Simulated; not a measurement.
Results of r²SCAN (PAW) for zinc-blende BeSe.

Run with plane-wave cutoff 560 eV, 12×12×12 k mesh, Fermi–Dirac smearing 0.01 eV, scalar-relativistic PAW data made under PBE.

Properties against volume:

```json
[
 {"V (Å³/atom)": "16.160", "P (GPa)": "5.56", "direct gap at Γ (eV)": "5.540", "smallest gap on the k mesh (eV)": "2.987"},
 {"V (Å³/atom)": "16.504", "P (GPa)": "3.53", "direct gap at Γ (eV)": "5.366", "smallest gap on the k mesh (eV)": "3.036"},
 {"V (Å³/atom)": "16.848", "P (GPa)": "1.68", "direct gap at Γ (eV)": "5.199", "smallest gap on the k mesh (eV)": "3.082"},
 {"V (Å³/atom)": "17.192", "P (GPa)": "0.01", "direct gap at Γ (eV)": "5.038", "smallest gap on the k mesh (eV)": "3.124"},
 {"V (Å³/atom)": "17.536", "P (GPa)": "-1.51", "direct gap at Γ (eV)": "4.882", "smallest gap on the k mesh (eV)": "3.165"},
 {"V (Å³/atom)": "17.879", "P (GPa)": "-2.89", "direct gap at Γ (eV)": "4.732", "smallest gap on the k mesh (eV)": "3.202"},
 {"V (Å³/atom)": "18.223", "P (GPa)": "-4.14", "direct gap at Γ (eV)": "4.588", "smallest gap on the k mesh (eV)": "3.238"}
]
```

The fundamental gap (3.12 eV at the equilibrium volume, with added k points) lies elsewhere than Γ–Γ.

Measured, for comparison: band gap 4 eV (temperature not stated, no zero-point or thermal correction; as tabulated in Das et al. (2018), arXiv:1807.05623).

Spin–orbit coupling is not included.
